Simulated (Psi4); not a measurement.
# A workflow on SF4 (sulfur tetrafluoride), part 3 of 3

Psi4 1.11. The steps go on from the part before.

## (6) The doublet anion: a structure relaxation at UCAM-B3LYP/def2-SVPD (density fitting) (run 5)

The input, job.inp:

```
memory 1600 mb

molecule {
  -1 2
  F     -1.08142412    -0.43806875     2.26039968
  S      0.12407942    -0.69305139    -0.47123722
  F      2.95364382    -0.88230746     0.94896377
  F     -2.77007961    -0.14264220    -1.64603082
  F      0.77163754     2.16794105    -1.08406596
  units au
  symmetry c1
}

set {
  reference uks
  geom_maxiter 50
}

energy_value, wavefunction = opt("cam-b3lyp/def2-SVPD", return_wfn=True)
print_variables()
```

Started as:

```bash
$ psi4 -i job.inp -o job.out -n 1
```

job.out:

```text
Psi4 1.11 release

gradient() will perform analytic gradient computation.

   => Loading Basis Set <=

    Name: DEF2-SVPD
    Role: ORBITAL
    Keyword: BASIS

         ---------------------------------------------------------
                                   SCF
                              UKS Reference
                        1 Threads,   1525 MiB Core
         ---------------------------------------------------------

  ==> Geometry <==

    Molecular point group: c1
    Full point group: C1

    Geometry (in Bohr), charge = -1, multiplicity = 2:

       Center              X                  Y                   Z               Mass
    ------------   -----------------  -----------------  -----------------  -----------------
         F           -1.095957002287    -0.356877360803     2.315612857998    18.998403162730
         S            0.109546537713    -0.611860000803    -0.416024042002    31.972071174400
         F            2.939110937713    -0.801116070803     1.004176947998    18.998403162730
         F           -2.784612492287    -0.061450810803    -1.590817642002    18.998403162730
         F            0.757104657713     2.249132439197    -1.028852782002    18.998403162730

  Running in c1 symmetry.

  Rotational constants: A =      0.21297  B =      0.13097  C =      0.10313 [cm^-1]
  Rotational constants: A =   6384.71863  B =   3926.33395  C =   3091.62604 [MHz]
  Nuclear repulsion =  293.166538764367658

  Charge       = -1
  Multiplicity = 2
  Electrons    = 53
  Nalpha       = 27
  Nbeta        = 26

  ==> Algorithm <==

  SCF Algorithm Type is DF.
  DIIS enabled.
  MOM disabled.
  Fractional occupation disabled.
  Guess Type is SAD.
  Energy threshold   = 1.00e-08
  Density threshold  = 1.00e-08
  Integral threshold = 1.00e-12

  ==> Primary Basis <==

  Basis Set: DEF2-SVPD
    Blend: DEF2-SVPD
    Number of shells: 47
    Number of basis functions: 119
    Number of Cartesian functions: 129
    Spherical Harmonics?: true
    Max angular momentum: 2

  ==> DFT Potential <==

   => LibXC <=

    Version 7.1.2

   => Composite Functional: CAM-B3LYP <=

    CAM-B3LYP Hyb-GGA Exchange-Correlation Functional

    Deriv               =              1
    GGA                 =           TRUE
    Meta                =          FALSE

    Exchange Hybrid     =           TRUE
    MP2 Hybrid          =          FALSE

   => Exchange Functionals <=

    0.3500         Becke 88 [omega = 0.3300]
    0.4600   Short-range recipe for B88 functional - erf [omega = 0.3300]

   => Exact (HF) Exchange <=

    0.4600            HF,LR [omega = 0.3300]
    0.1900               HF

   => Correlation Functionals <=

    0.1900   Vosko, Wilk & Nusair (VWN5)
    0.8100   Lee, Yang & Parr

   => LibXC Density Thresholds  <==

    XC_HYB_GGA_XC_CAM_B3LYP:  1.00E-14

   => Molecular Quadrature <=

    Radial Scheme          =       TREUTLER
    Pruning Scheme         =           NONE
    Nuclear Scheme         =       TREUTLER

    Blocking Scheme        =         OCTREE
    BS radius alpha        =              1
    Pruning alpha          =              1
    Radial Points          =             75
    Spherical Points       =            302
    Total Points           =         110037
    Total Blocks           =            885
    Max Points             =            256
    Max Functions          =            117
    Weights Tolerance      =       1.00E-15

   => Loading Basis Set <=

    Name: (DEF2-SVPD AUX)
    Role: JKFIT
    Keyword: DF_BASIS_SCF

  ==> Integral Setup <==

  DFHelper Memory: AOs need 0.142 GiB; user supplied 0.784 GiB.
  SCF_SUBTYPE=INCORE selected. In-core MEM_DF algorithm will be used.
  Using in-core AOs.

  ==> MemDFJK: Density-Fitted J/K Matrices <==

    J tasked:                   Yes
    K tasked:                   Yes
    wK tasked:                  Yes
    Omega:                3.300E-01
    Memory [MiB]:               803
    Algorithm:                 Core
    Schwarz Cutoff:           1E-12
    Mask sparsity (%):       0.3955
    Fitting Condition:        1E-10

   => Auxiliary Basis Set <=

  Basis Set: (DEF2-SVPD AUX)
    Blend: DEF2-UNIVERSAL-JKFIT
    Number of shells: 138
    Number of basis functions: 436
    Number of Cartesian functions: 527
    Spherical Harmonics?: true
    Max angular momentum: 4

  Cached 100.0% of DFT collocation blocks in 0.333 [GiB].

  Minimum eigenvalue in the overlap matrix is 2.2460685253E-03.
  Reciprocal condition number of the overlap matrix is 3.1029620333E-04.
    Using symmetric orthogonalization.

  ==> Pre-Iterations <==

  SCF Guess: Superposition of Atomic Densities via on-the-fly atomic UHF (no occupation information).

   -------------------------
    Irrep   Nso     Nmo
   -------------------------
     A        119     119
   -------------------------
    Total     119     119
   -------------------------

  ==> Iterations <==

                           Total Energy        Delta E     RMS |[F,P]|

   @DF-UKS iter SAD:  -796.89797973862494   -7.96898e+02   0.00000e+00
[... 1 line left out ...]
   @DF-UKS iter   2:  -796.76710276798667    7.39196e-02   7.67112e-03 DIIS/ADIIS
[... 1 line left out ...]
   @DF-UKS iter   4:  -797.01864256167005   -8.95449e-04   2.19977e-04 DIIS/ADIIS
[... 1 line left out ...]
   @DF-UKS iter   6:  -797.01894494446913   -5.52483e-05   2.16927e-05 DIIS
[... 1 line left out ...]
   @DF-UKS iter   8:  -797.01895567903921   -3.25227e-06   3.91382e-06 DIIS
[... 1 line left out ...]
   @DF-UKS iter  10:  -797.01895637149448   -2.98877e-08   1.61448e-07 DIIS
[... 1 line left out ...]
   @DF-UKS iter  12:  -797.01895637226392   -2.33058e-11   1.04393e-08 DIIS
[... 1 line left out ...]
   @DF-UKS iter  14:  -797.01895637226164    6.93490e-12   1.92869e-09 DIIS
[... 9 lines left out ...]
   @Spin Contamination Metric:   3.021674222E-03
[... 1 line left out ...]
   @S^2 Observed:                7.530216742E-01
[... 1 line left out ...]
   @S   Observed:                5.000000000E-01
[... 43 lines left out ...]
  @DF-UKS Final Energy:  -797.01895637226164
[... 4 lines left out ...]
    One-Electron Energy =               -1701.2221976615453514
[... 1 line left out ...]
    DFT Exchange-Correlation Energy =     -51.0257061249910890
[... 1 line left out ...]
    VV10 Nonlocal Energy =                  0.0000000000000000
[... 24 lines left out ...]
 Dipole X            :         -0.1429521            0.0935595           -0.0493926
[... 1 line left out ...]
 Dipole Z            :          0.5428867           -0.3553102            0.1875764
[... 74 lines left out ...]
   @DF-UKS iter   0:  -797.09118247271033   -7.97091e+02   1.06362e-03
[... 1 line left out ...]
   @DF-UKS iter   2:  -797.07103738039018   -1.51262e-04   1.21208e-04 DIIS/ADIIS
[... 1 line left out ...]
   @DF-UKS iter   4:  -797.07111839683080   -1.14749e-05   9.86196e-06 DIIS
[... 1 line left out ...]
   @DF-UKS iter   6:  -797.07112010489402   -1.37549e-07   9.62307e-07 DIIS
[... 1 line left out ...]
   @DF-UKS iter   8:  -797.07112012502193   -3.97915e-09   3.47007e-07 DIIS
[... 1 line left out ...]
   @DF-UKS iter  10:  -797.07112012641096   -1.32673e-10   1.49229e-08 DIIS
[... 1 line left out ...]
  Energy and wave function converged.
[... 9 lines left out ...]
   @S^2 Expected:                7.500000000E-01
[... 1 line left out ...]
   @S   Expected:                5.000000000E-01
[... 2 lines left out ...]
    Final Occupation by Irrep:
[... 10 lines left out ...]
    Nuclear Repulsion Energy =            274.6765137778249368
[... 1 line left out ...]
    Two-Electron Energy =                 644.5206357970961335
[... 1 line left out ...]
    Empirical Dispersion Energy =           0.0000000000000000
[... 1 line left out ...]
    Total Energy =                       -797.0711201264190322
[... 24 lines left out ...]
 Dipole Y            :          0.2542904           -0.6725637           -0.4182733
[... 43 lines left out ...]
    Weights Tolerance      =       1.00E-15
[... 29 lines left out ...]
	 - Coordinate -           - BOHR/RAD -       - ANG/DEG -
	 R(1,2)           =         3.324582           1.759293
	 R(2,3)           =         3.324799           1.759408
	 R(2,4)           =         3.324800           1.759408
[... 18 lines of this table left out ...]
	 O(5,2,3,4)       =        -0.751694         -43.068899

gradient() will perform analytic gradient computation.

  ==> Iterations <==

                           Total Energy        Delta E     RMS |[F,P]|

   @DF-UKS iter   0:  -797.07112013185485   -7.97071e+02   6.07062e-09
   @DF-UKS iter   1:  -797.07112013185997   -5.11591e-12   9.35845e-09 DIIS
  Energy and wave function converged.

  ==> Post-Iterations <==

   Electrons on quadrature grid:
      Nalpha   =   27.0000191647 ; deviation = 1.916e-05
      Nbeta    =   26.0000159620 ; deviation = 1.596e-05
      Ntotal   =   53.0000351267 ; deviation = 3.513e-05

   @Spin Contamination Metric:   5.350148211E-03
   @S^2 Expected:                7.500000000E-01
   @S^2 Observed:                7.553501482E-01
   @S   Expected:                5.000000000E-01
   @S   Observed:                5.000000000E-01

    Orbital Energies [Eh]
    ---------------------

    Alpha Occupied:

       1A    -88.947388     2A    -24.562943     3A    -24.562853
       4A    -24.552631     5A    -24.552612     6A     -8.006923
       7A     -5.978471     8A     -5.974533     9A     -5.972464
[... 5 lines of this table left out ...]
      25A     -0.251992    26A     -0.215543    27A     -0.065651

    Alpha Virtual:

      28A      0.171221    29A      0.200614    30A      0.200780
      31A      0.214008    32A      0.237256    33A      0.288553
      34A      0.301078    35A      0.309831    36A      0.331236
[... 27 lines of this table left out ...]
     118A      3.807859   119A      3.843972

    Beta Occupied:

       1A    -88.943039     2A    -24.557934     3A    -24.557842
       4A    -24.551733     5A    -24.551714     6A     -8.002543
       7A     -5.975770     8A     -5.970490     9A     -5.959878
[... 5 lines of this table left out ...]
      25A     -0.245671    26A     -0.197889

    Beta Virtual:

      27A      0.157794    28A      0.175597    29A      0.201419
      30A      0.202524    31A      0.224131    32A      0.243150
      33A      0.297239    34A      0.300957    35A      0.309978
[... 27 lines of this table left out ...]
     117A      3.779463   118A      3.813208   119A      3.846918

    Final Occupation by Irrep:
              A
    DOCC [    26 ]
    SOCC [     1 ]
    NA   [    27 ]
    NB   [    26 ]

  @DF-UKS Final Energy:  -797.07112013185997

   => Energetics <=

    Nuclear Repulsion Energy =            274.6765137778249368
    One-Electron Energy =               -1665.3719985699833614
    Two-Electron Energy =                 644.5206333758673054
    DFT Exchange-Correlation Energy =     -50.8962687155688585
    Empirical Dispersion Energy =           0.0000000000000000
    VV10 Nonlocal Energy =                  0.0000000000000000
    Total Energy =                       -797.0711201318599706

  UHF NO Occupations:
  HONO-2 :   25  A 1.9995294
  HONO-1 :   26  A 1.9982369
  HONO-0 :   27  A 1.0000000
  LUNO+0 :   28  A 0.0017631
  LUNO+1 :   29  A 0.0004706
  LUNO+2 :   30  A 0.0002402
  LUNO+3 :   31  A 0.0000860

Computation Completed

Properties will be evaluated at   0.000000,   0.000000,   0.000000 [a0]

Properties computed using the SCF density matrix

 Multipole Moments:

 ------------------------------------------------------------------------------------
     Multipole            Electronic (a.u.)      Nuclear  (a.u.)        Total (a.u.)
 ------------------------------------------------------------------------------------

 L = 1.  Multiply by 2.5417464519 to convert [e a0] to [Debye]
 Dipole X            :         -0.0455277            0.1204160            0.0748882
 Dipole Y            :          0.2542897           -0.6725637           -0.4182740
 Dipole Z            :          0.1729032           -0.4573031           -0.2843998
 Magnitude           :                                                    0.5113166

 ------------------------------------------------------------------------------------

	total time  =          5 seconds =       0.08 minutes

         ------------------------------------------------------------
                                   SCF GRAD
         ------------------------------------------------------------

   => Molecular Quadrature <=

    Radial Scheme          =       TREUTLER
    Pruning Scheme         =           NONE
    Nuclear Scheme         =       TREUTLER

    Blocking Scheme        =         OCTREE
    BS radius alpha        =              1
    Pruning alpha          =              1
    Radial Points          =             75
    Spherical Points       =            302
    Total Points           =         110239
    Total Blocks           =            885
    Max Points             =            256
    Max Functions          =            116
    Weights Tolerance      =       1.00E-15

  -Total Gradient:
     Atom            X                  Y                   Z
    ------   -----------------  -----------------  -----------------
       1       -0.001658416666    -0.008158017820     0.001332616647
       2       -0.000833739388     0.004631355949     0.003159222401
       3        0.001189865352     0.002204961254     0.002372633628
       4       -0.002051119768     0.002623803622     0.000903253502
       5        0.003325276990    -0.001146433796    -0.007661302909

	total time  =          6 seconds =       0.10 minutes

    			-----------------------------------------

    			 OPTKING 3.0: for geometry optimizations

    			        with contributions from

    			-----------------------------------------

	                            ===> Fragment 1 <==

	 Z (Atomic Numbers)          Masses                          Geom
	       9.000000            18.998403         -1.12415210 -0.08042355  2.45659682
	      16.000000            31.972071          0.14099211 -0.78748835 -0.53544496
	       9.000000            18.998403          3.09049382 -0.92297604  0.99307429
	       9.000000            18.998403         -2.89847279 -0.14903516 -1.72217271
	       9.000000            18.998403          0.69485798  2.47768474 -0.82640770

	 - Coordinate -           - BOHR/RAD -       - ANG/DEG -
	 R(1,2)           =         3.324582           1.759293
	 R(2,3)           =         3.324799           1.759408
	 R(2,4)           =         3.324800           1.759408
[... 19 lines of this table left out ...]
	 l(3,2,4)         =         3.141593         180.000000

ValueError: operands could not be broadcast together with shapes (22,) (23,)

Printing out the relevant lines from the Psithon --> Python processed input file:
      symmetry c1
    """)
    core.IO.set_default_namespace("")
    core.set_global_option("REFERENCE", "uks")
    core.set_global_option("GEOM_MAXITER", 50)
--> energy_value, wavefunction = opt("cam-b3lyp/def2-SVPD", return_wfn=True)
    print_variables()

!--------------------------------------------------------------------!
!                                                                    !
!  operands could not be broadcast together with shapes (22,) (23,)  !
!                                                                    !
!--------------------------------------------------------------------!

    Psi4 run time: 0:01:58.66

[set-up sections that repeat, and orbital energies of the middle runs, are left out above]
```

Run time: 2 min. Hardware: 1 thread of AMD EPYC 7R43 (Zen 3), shared host; peak memory 0.76 GiB.

The job stopped with an error part of the way.

## (7) Results

What follows sums up all 3 parts.

```
                                                 quantity                value
      run 1, CAM-B3LYP/def2-SVPD: total energy at the end        -797.00610 Eh
                run 1, CAM-B3LYP/def2-SVPD: dipole moment               0.94 D
                  run 1, CAM-B3LYP/def2-SVPD: HOMO energy            -11.83 eV
                  run 1, CAM-B3LYP/def2-SVPD: LUMO energy             -1.50 eV
                run 1, CAM-B3LYP/def2-SVPD: HOMO–LUMO gap             10.33 eV
                      doublet cation, run 2: total energy        -796.52153 Eh
doublet cation, run 2: HOMO energy (highest over α and β)            -21.17 eV
 doublet cation, run 2: LUMO energy (lowest over α and β)            -14.55 eV
                              doublet cation, run 2: ⟨S²⟩                0.765
                       doublet anion, run 4: total energy        -797.01896 Eh
 doublet anion, run 4: HOMO energy (highest over α and β)              0.77 eV
  doublet anion, run 4: LUMO energy (lowest over α and β)              5.24 eV
                               doublet anion, run 4: ⟨S²⟩                0.753
                                    doublet cation, run 3  no result (stopped)
                                     doublet anion, run 5  no result (stopped)
```

What this shows: The optimisation (run 1, CAM-B3LYP/def2-SVPD) took 5 steps and changed the energy by -0.070 eV. At CAM-B3LYP/def2-SVPD: Experiment gives 0.63 D for the dipole moment (NIST CCCBDB), so the computed value is 0.31 D (49 %) too high. The HOMO (doublet anion, run 4) lies at positive energy, 0.77 eV; only total energies tell whether the electron is bound. 2 of the 5 runs did not end normally.
